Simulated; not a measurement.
In r²SCAN in a plane-wave PAW code, SiNi$_{2}$ in the orthorhombic phase (Pnma; Si on 4c, Ni on 4c, Ni on 4c) relaxes to a = 4.949 Å, b = 3.695 Å, c = 7.005 Å. Its formation energy from the elements is -0.53 eV/atom, with no fitted shifts.

Electronic character: metallic (no gap).

The bulk modulus is 207 GPa. The highest mode at Γ lies at 398 cm⁻¹. Bader charges are Si +0.53, Ni -0.36 to -0.18 e.

Measured, for comparison: ΔH_f (eV/atom) -0.52 [room temperature; 298 K; as given in Amanda Wang, Ryan Kingsbury, Matthew McDermott et al., Scientific Reports (2021), doi:10.1038/s41598-021-94550-5] against -0.53. The calculation is for a static lattice.

The r²SCAN relaxation kept the symmetry of its start; of distortions, only those at the zone centre were tested. The run is not spin-polarised. As this level gives no gap, phonon frequencies hold no LO–TO term and depend on the k-mesh and smearing (Fermi–Dirac, 0.1 eV here). The references are diamond-structure Si and ferromagnetic fcc Ni, computed at this level.

Potentials: the earlier of the program's two PAW sets. The files were generated under PBE; for other functionals the program regenerates the frozen cores, and for LDA and PBEsol the local potential too.
